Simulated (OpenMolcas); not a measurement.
# CH (SMILES [CH]), step by step

Aim: a single-point energy (ROHF/6-31G*), then the energy (CASSCF(3,3)/6-31G*), then a single-point energy (CASPT2(3,3)/6-31G*), then a single-point energy (SC-NEVPT2(3,3)/6-31G*), then the energy (MRCI(3,3)/6-31G*) of CH. 

Program for the calculation: OpenMolcas 26.06.

**What is known from experiment.**

**Q: What was measured, and how?**

A: Both sources treat gas-phase CH. One fits rovibronic lines from laboratory and stellar spectra together [1]. The other records the C²Σ⁺–X²Π bands by pulsed cavity ring-down spectroscopy in a supersonic acetylene/argon slit-jet plasma, and fits them jointly with earlier lines [2]. Uncertainties on the fitted constants are one standard deviation. Values are for ¹²CH unless ¹³CH is named.

**Q: How long is the bond?**

A: In the X²Π ground state the equilibrium length is 1.1198 Å [1]. It is 1.1037 Å in A²Δ and 1.1637 Å in B²Σ⁻ [1]; the last appears to rest on two fitted levels, v = 0 and 1.

For C²Σ⁺ the sources disagree: 1.12777 Å [1] against 1.115798 ± 0.000017 Å [2]. The second is consistent with the equilibrium rotational constant of 14.5634 ± 0.0004 cm⁻¹ [2]. The first is the length that follows from the v = 0 constant, so it appears to be an r₀ value listed as r_e, and the shorter length is the one to compare with a computed minimum.

**Q: What are the rotational constants of the individual levels?**

A: For v = 0 they are 14.19225 ± 0.00006 cm⁻¹ in X²Π, 14.57906 ± 0.00006 cm⁻¹ in A²Δ and 12.6403 ± 0.0002 cm⁻¹ in B²Σ⁻ [1]. Ground-state ¹³CH has 14.1084 ± 0.0001 cm⁻¹ [1].

For C²Σ⁺, v = 0, the two fits give 14.25572 ± 0.00009 cm⁻¹ [1] and 14.25556 ± 0.00004 cm⁻¹ [2], the latter from a larger set of lines. The constant falls to 13.5144 ± 0.0003 cm⁻¹ in v = 1 and 12.6058 ± 0.0004 cm⁻¹ in v = 2 [2].

**Q: What are the vibrational frequencies?**

A: The ground-state fundamental lies at 2732.979 ± 0.001 cm⁻¹, and at 2725.167 ± 0.002 cm⁻¹ in ¹³CH [1]. The harmonic frequency of the ground state is 2860.92 cm⁻¹ [1]. Anharmonicity thus lowers the fundamental by 128 cm⁻¹, and a harmonic calculation is to be set against the higher figure.

The harmonic frequency is 2923.38 cm⁻¹ in A²Δ [1]. In C²Σ⁺ it is 2853.17 cm⁻¹ [1] or 2853.42 ± 0.03 cm⁻¹ [2].

**Q: What are the electronic and dissociation energies?**

A: Measured between potential minima, A²Δ lies 23148.74 cm⁻¹ above the ground state [1]. C²Σ⁺ lies 31809.64 cm⁻¹ [1] or 31809.54 ± 0.01 cm⁻¹ [2] above it. The C–X origin between the v = 0 levels is at 31791.6484 ± 0.0006 cm⁻¹ [2].

The spin-orbit constant for v = 0 is 28.143 ± 0.008 cm⁻¹ in ground-state ¹³CH and −1.102 ± 0.001 cm⁻¹ in A²Δ of ¹²CH [1].

The ground-state well depth D_e is 29374 ± 10 cm⁻¹, quoted from earlier work [1]. The dissociation energy from the lowest level, D₀, is given as 27960 ± 10 cm⁻¹ [1]. The two differ by the zero-point energy and do not appear to be independent determinations.

Sources

[1] "CH in stellar atmospheres: an extensive linelist" (2014, arXiv:1410.4005)
[2] "Cavity Ring-down UV spectroscopy of the C$^2\Sigma^+$-X$^2\Pi$ electronic transition of CH" (2019, arXiv:1905.00251)

The runs below aren't set against these values.

**1. Starting point**

CH: 2 atoms, total charge 0, spin state doublet. As SMILES, `[CH]`. The shape is that of a PBE0-D4/def2-TZVP optimisation.

Bond lengths: C1–H2 1.122 Å.

**2. The energy at ROHF/6-31G(d) (spherical functions) (run 1)**

The input, step1.input:

```
* CH Hartree-Fock

&GATEWAY
 BASLIB=$CurrDir
 COORD
 2
 angstrom
 C        0.000000       0.000000      -0.004060
 H        0.000000       0.000000       1.118400
 BASIS=6-31Gs
 GROUP=NoSym

&SEWARD

&SCF
 UHF
 SPIN=2
 SCRAMBLE=0.25
 PRORBITALS=1 1

&RASSCF
 FILEORB=$Project.UnaOrb
 SPIN=2
 NACTEL=1 0 0
 INACTIVE=3
 RAS2=1
 OUTORBITALS=Canonical
 ORBLISTING=Nothing
```

The basis set 6-31G* is read from a file made from the Basis Set Exchange's data (not shown).

Launch:

```sh
$ export MOLCAS_MEM=1860
$ pymolcas step1.input > step1.log
```

The log of the run:

```text
--- Start Module: gateway ---
[...]
--- Stop Module: gateway /rc=_RC_ALL_IS_WELL_ ---
[...]
      Basis functions           16
[...]
--- Start Module: scf ---
[...]
       Convergence after  20 Iterations
[...]
::    Total SCF energy                                -38.2644120739
[...]
      Total spin, S                                     0.5029676898
[...]
--- Stop Module: scf /rc=_RC_ALL_IS_WELL_ ---
--- Start Module: rasscf ---
[...]
      Number of active orbitals                  1
[...]
      Spin quantum number                      0.5
[...]
      Active orbitals                            1
[...]
      Number of CSFs                             1
[...]
      Number of root(s) required                 1
[...]
      Convergence after  7 iterations
[...]
      printout of CI-coefficients larger than  0.05 for root  1
      energy=     -38.260848
      conf/sym  1     Coeff  Weight
             1  u   1.00000 1.00000
      Natural orbitals and occupation numbers for root  1
      sym 1:   1.000000
      ************************************************************************************************************************
      *                                                    Final results                                                     *
[...]
::    RASSCF root number  1 Total energy:    -38.26084786
[...]
      Total electronic charge=    7.000000
      Total            charge=   -0.000000
[...]
      Dipole Moment (debye):
      Origin of the operator (angstrom)=    0.0000    0.0000    0.0829
                   X= -8.6218E-06               Y= -7.7661E-05               Z=  1.5562E+00           Total=  1.5562E+00
      Quadrupole Moment (debye*angstrom):
[...]
--- Stop Module: rasscf /rc=_RC_ALL_IS_WELL_ ---
[...]
```

Wall time 1.7 s (1 thread of Intel Xeon 6975P-C (Granite Rapids), shared host); peak memory 0.37 GiB.

**3. A single-point energy at CASSCF(3,3)/6-31G(d) (spherical functions) (run 2)**

The input, step2.input:

```
* CH CASSCF
&GATEWAY
BasLib
$CurrDir
Coord
2
angstrom
C        0.000000       0.000000      -0.004060
H        0.000000       0.000000       1.118400
Basis
6-31Gs
Group
NoSym
&SEWARD
&RASSCF
FileOrb
$CurrDir/step1.RasOrb
Spin
2
Nactel
3 0 0
Inactive
2
Ras2
3
OrbListing
Nothing
OrbAppear
Compact
```

The basis set 6-31G* is read from a file made from the Basis Set Exchange's data (not shown).

Launch:

```sh
$ export MOLCAS_MEM=1860
$ pymolcas step2.input > step2.log
```

The log of the run:

```text
--- Start Module: gateway ---
[...]
--- Stop Module: gateway /rc=_RC_ALL_IS_WELL_ ---
--- Start Module: seward ---
[...]
      Basis functions           16
--- Stop Module: seward /rc=_RC_ALL_IS_WELL_ ---
--- Start Module: rasscf ---
[...]
      Number of active orbitals                  3
[...]
      Spin quantum number                      0.5
[...]
      Active orbitals                            3
[...]
      Number of CSFs                             8
[...]
      Number of root(s) required                 1
[...]
      Convergence after 13 iterations
[...]
      printout of CI-coefficients larger than  0.05 for root  1
      energy=     -38.282289
      conf/sym  111     Coeff  Weight
             1  2u0  -0.98379 0.96783
             8  0u2  -0.17935 0.03217
      Natural orbitals and occupation numbers for root  1
      sym 1:   1.935669   1.000000   0.064331
      ************************************************************************************************************************
      *                                                    Final results                                                     *
[...]
::    RASSCF root number  1 Total energy:    -38.28228894
[...]
      Total electronic charge=    7.000000
      Total            charge=   -0.000000
[...]
      Dipole Moment (debye):
      Origin of the operator (angstrom)=    0.0000    0.0000    0.0829
                   X=  8.3479E-10               Y= -9.9794E-09               Z=  1.3872E+00           Total=  1.3872E+00
      Quadrupole Moment (debye*angstrom):
[...]
--- Stop Module: rasscf /rc=_RC_ALL_IS_WELL_ ---
[...]
```

Wall time 1.5 s (1 thread of Intel Xeon 6975P-C (Granite Rapids), shared host); peak memory 0.37 GiB.

**4. A single-point energy at CASPT2(3,3)/6-31G(d) (spherical functions) (run 3)**

The input, step3.inp:

```
&GATEWAY
BasLib
$CurrDir
Coord
2
angstrom
C        0.000000       0.000000      -0.004060
H        0.000000       0.000000       1.118400
Basis
6-31Gs
Group
NoSym
&SEWARD
&RASSCF
FileOrb
$CurrDir/step2.RasOrb
Spin
2
Nactel
3 0 0
Inactive
2
Ras2
3
OrbListing
Nothing
OrbAppear
Compact
&CASPT2
Imaginary
0.1
Frozen
1
```

The basis set 6-31G* is read from a file made from the Basis Set Exchange's data (not shown).

Launch:

```sh
$ export MOLCAS_MEM=1860
$ pymolcas step3.inp > step3.log
```

The log of the run:

```text
--- Start Module: gateway ---
[...]
--- Stop Module: gateway /rc=_RC_ALL_IS_WELL_ ---
[...]
      Basis functions           16
[...]
--- Start Module: rasscf ---
[...]
      Number of active orbitals                  3
[...]
      Spin quantum number                      0.5
[...]
      Active orbitals                            3
[...]
      Number of CSFs                             8
[...]
      Number of root(s) required                 1
[...]
      Convergence after  4 iterations
[...]
      printout of CI-coefficients larger than  0.05 for root  1
      energy=     -38.282289
      conf/sym  111     Coeff  Weight
             1  2u0  -0.98379 0.96783
             8  0u2  -0.17935 0.03217
      Natural orbitals and occupation numbers for root  1
      sym 1:   1.935669   1.000000   0.064331
      ************************************************************************************************************************
      *                                                    Final results                                                     *
[...]
::    RASSCF root number  1 Total energy:    -38.28228894
[...]
      Total electronic charge=    7.000000
      Total            charge=   -0.000000
[...]
      Dipole Moment (debye):
      Origin of the operator (angstrom)=    0.0000    0.0000    0.0829
                   X= -3.1611E-11               Y= -1.9401E-09               Z=  1.3872E+00           Total=  1.3872E+00
      Quadrupole Moment (debye*angstrom):
[...]
--- Stop Module: rasscf /rc=_RC_ALL_IS_WELL_ ---
--- Start Module: caspt2 ---
[...]
 ###    WARNING: User changed nr of frozen orbitals.                         ###
 ###############################################################################
[...]
      E2 (Variational):          -0.0641238967
      Total energy:             -38.3464128334
[...]
      Reference weight:           0.97804
[...]
::    CASPT2 Root  1     Total energy:    -38.34641283
[...]
--- Stop Module: caspt2 /rc=_RC_ALL_IS_WELL_ ---
[...]
```

Run time: 1.3 s. Hardware: 1 thread of Intel Xeon 6975P-C (Granite Rapids), shared host; peak memory 0.37 GiB.

**5. The energy at SC-NEVPT2(3,3)/6-31G(d) (spherical functions) (run 4)**

The input, step4.inp:

```
&GATEWAY
BASLIB=$CurrDir
COORD
2
angstrom
C        0.000000       0.000000      -0.004060
H        0.000000       0.000000       1.118400
BASIS=6-31Gs
GROUP=NoSym
&SEWARD
&RASSCF
FILEORB=$CurrDir/step2.RasOrb
SPIN=2
NACTEL=3 0 0
INACTIVE=2
RAS2=3
ORBLISTING=Nothing
ORBAPPEAR=Compact
&CASPT2
SC-NEVPT2
FROZEN=1
```

The basis set 6-31G* is read from a file made from the Basis Set Exchange's data (not shown).

Launch:

```sh
$ export MOLCAS_MEM=1860
$ pymolcas step4.inp > step4.log
```

The log of the run:

```text
--- Start Module: gateway ---
[...]
--- Stop Module: gateway /rc=_RC_ALL_IS_WELL_ ---
[...]
      Basis functions           16
[...]
--- Start Module: rasscf ---
[...]
      Number of active orbitals                  3
[...]
      Spin quantum number                      0.5
[...]
      Active orbitals                            3
[...]
      Number of CSFs                             8
[...]
      Number of root(s) required                 1
[...]
      Convergence after  4 iterations
[...]
      printout of CI-coefficients larger than  0.05 for root  1
      energy=     -38.282289
      conf/sym  111     Coeff  Weight
             1  2u0  -0.98379 0.96783
             8  0u2  -0.17935 0.03217
      Natural orbitals and occupation numbers for root  1
      sym 1:   1.935669   1.000000   0.064331
      ************************************************************************************************************************
      *                                                    Final results                                                     *
[...]
::    RASSCF root number  1 Total energy:    -38.28228894
[...]
      Total electronic charge=    7.000000
      Total            charge=   -0.000000
[...]
      Dipole Moment (debye):
      Origin of the operator (angstrom)=    0.0000    0.0000    0.0829
                   X= -3.1611E-11               Y= -1.9401E-09               Z=  1.3872E+00           Total=  1.3872E+00
      Quadrupole Moment (debye*angstrom):
[...]
--- Stop Module: rasscf /rc=_RC_ALL_IS_WELL_ ---
--- Start Module: caspt2 ---
[...]
 ###    WARNING: User changed nr of frozen orbitals.                         ###
 ###############################################################################
[...]
      E2 (Variational):          -0.0616068557
[...]
      E2 (Variational):          -0.0615745482
      Total energy:             -38.3438634849
[...]
      Reference weight:           0.97949
[...]
::    SC-NEVPT2 Root  1     Total energy:    -38.34386348
[...]
--- Stop Module: caspt2 /rc=_RC_ALL_IS_WELL_ ---
[...]
```

Run time: 1.5 s. Hardware: 1 thread of Intel Xeon 6975P-C (Granite Rapids), shared host; peak memory 0.37 GiB.

**6. The energy at MRCI(3,3)/6-31G(d) (spherical functions) (run 5)**

The input, step5.inp:

```
* CH MRCI
>>> EXPORT MOLCAS_PRINT=2
&GATEWAY
BasLib
$CurrDir
Coord
2
angstrom
C        0.000000       0.000000      -0.004060
H        0.000000       0.000000       1.118400
Basis
6-31Gs
Group
NoSym
&SEWARD
&RASSCF
FileOrb
$CurrDir/step2.RasOrb
Spin
2
Nactel
3 0 0
Inactive
2
Ras2
3
OrbListing
Nothing
OrbAppear
Compact
&MOTRA
LumOrb
Frozen
1
&GUGA
Electrons
5
Spin
2
Inactive
1
Active
3
CIAll
1
&MRCI
SDCI
```

The basis set 6-31G* is read from a file made from the Basis Set Exchange's data (not shown).

Launch:

```sh
$ export MOLCAS_MEM=1860
$ pymolcas step5.inp > step5.log
```

The log of the run:

```text
--- Start Module: gateway ---
[...]
--- Stop Module: gateway /rc=_RC_ALL_IS_WELL_ ---
[...]
      Basis functions           16
[...]
      Number of active orbitals                  3
[...]
      Spin quantum number                      0.5
[...]
      Active orbitals                            3
[...]
      Number of CSFs                             8
[...]
      Number of root(s) required                 1
[...]
      Convergence after  4 iterations
[...]
      printout of CI-coefficients larger than  0.05 for root  1
      energy=     -38.282289
      conf/sym  111     Coeff  Weight
             1  2u0  -0.98379 0.96783
             8  0u2  -0.17935 0.03217
      Natural orbitals and occupation numbers for root  1
      sym 1:   1.935669   1.000000   0.064331
      ************************************************************************************************************************
      *                                                    Final results                                                     *
[...]
::    RASSCF root number  1 Total energy:    -38.28228894
[...]
      Dipole Moment (debye):
      Origin of the operator (angstrom)=    0.0000    0.0000    0.0829
                   X= -3.1611E-11               Y= -1.9401E-09               Z=  1.3872E+00           Total=  1.3872E+00
      Quadrupole Moment (debye*angstrom):
[...]
      *** WARNING: Default frozen orbitals is overwritten by user input.
      *** Default values:   1
[...]
--- Start Module: guga ---
[...]
--- Stop Module: guga /rc=_RC_ALL_IS_WELL_ ---
--- Start Module: mrci ---
[...]
       (But an ACPF correction will be computed)
       USE THE DEFAULT ACPF G-VALUE GFAC=  0.40000000000000002
[...]
                      CI ENERGY:   -38.36111723
[...]
                ACPF CORRECTION:    -0.00169290
[...]
      Total electronic charge=    7.000000
      Total            charge=   -0.000000
[...]
     ACPF CORRECTION:     -0.00169290
[...]
  CI State   1     Total energy:    -38.36111723     QDav:     -0.00286248     QACPF:     -0.00169290
[...]
--- Stop Module: mrci /rc=_RC_ALL_IS_WELL_ ---
[...]
```

It took 1.4 s on 1 thread of Intel Xeon 6975P-C (Granite Rapids), shared host; peak memory 0.37 GiB.

**7. Summary of results**

| quantity | value |
| --- | --- |
| run 1, ROHF/6-31G*: total energy | -38.26085 Eh |
| run 1, ROHF/6-31G*: dipole moment | 1.56 D |
| run 2, CASSCF(3,3)/6-31G*: total energy | -38.28229 Eh |
| run 2, CASSCF(3,3)/6-31G*: dipole moment (CASSCF density) | 1.39 D |
| run 3, CASPT2(3,3)/6-31G*: total energy | -38.34641 Eh |
| run 3, CASPT2(3,3)/6-31G*: dipole moment (CASSCF density) | 1.39 D |
| run 4, SC-NEVPT2(3,3)/6-31G*: total energy | -38.34386 Eh |
| run 4, SC-NEVPT2(3,3)/6-31G*: dipole moment (CASSCF density) | 1.39 D |
| run 5, MRCI(3,3)/6-31G*: total energy | -38.36112 Eh |
| run 5, MRCI(3,3)/6-31G*: dipole moment (CASSCF density) | 1.39 D |
